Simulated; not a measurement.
Ba (bcc (W type), space group No. 229) is relaxed with PBE in a plane-wave PAW code. What lattice parameters of the conventional cell result?

a = 5.020 Å.

Measured, for comparison: a (Å) 4.995 [static lattice; 0 K; as given in Gábor I. Csonka, John P. Perdew, Adrienn Ruzsinszky et al., Physical Review B (2009), arXiv:0903.4037] against 5.020. The calculation is for a static lattice.

Space group Im-3m (bcc (W type)). Symmetry was held in the PBE relaxation. Spin–orbit coupling is left out wherever it is not named.

Potentials: the later of the program's two PAW sets.
